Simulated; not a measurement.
With DFT-PBE with PAW potentials, ZrSe2 in the CdI2 type structure (P-3m1) relaxes to a = 3.801 Å, c = 6.890 Å. Zr has 6 nearest neighbours from 2.70 Å (octahedral); Se has 3 nearest neighbours from 2.70 Å (trigonal pyramidal). Against the elements it lies at -1359 meV/atom, with no fitted shifts.

The Kohn–Sham gap is 0.42 eV (indirect). The valence maximum lies at Γ and the conduction minimum at L (3 equivalent valleys). The electron mass is 0.21, 1.1, 3.0 mₑ (principal values).

Measured, for comparison: gap (eV) 1.18 [fundamental, indirect; temperature not stated; sources disagree; as given in Miłosz Rybak, Tomasz Woźniak, Magdalena Birowska et al., Nanomaterials (2022), arXiv:2210.12074] against 0.42 (no spin–orbit coupling); a (Å) 3.770 [temperature not stated; as given in Torbjörn Björkman, The Journal of Chemical Physics (2014), arXiv:1406.2436] against 3.801; c (Å) 6.122 [temperature not stated; as given in Torbjörn Björkman, The Journal of Chemical Physics (2014), arXiv:1406.2436] against 6.890. The calculation is for a static lattice.

Symmetry was held in the PBE relaxation. No spin polarisation was allowed. A crystal of weakly bound layers computed without a dispersion correction: the cell and the soft elastic constants depend strongly on that. The references are the lowest solids computed at this level, not always the standard phases. Spin–orbit coupling is left out wherever it is not named.

Potentials: the later of the program's two PAW sets.
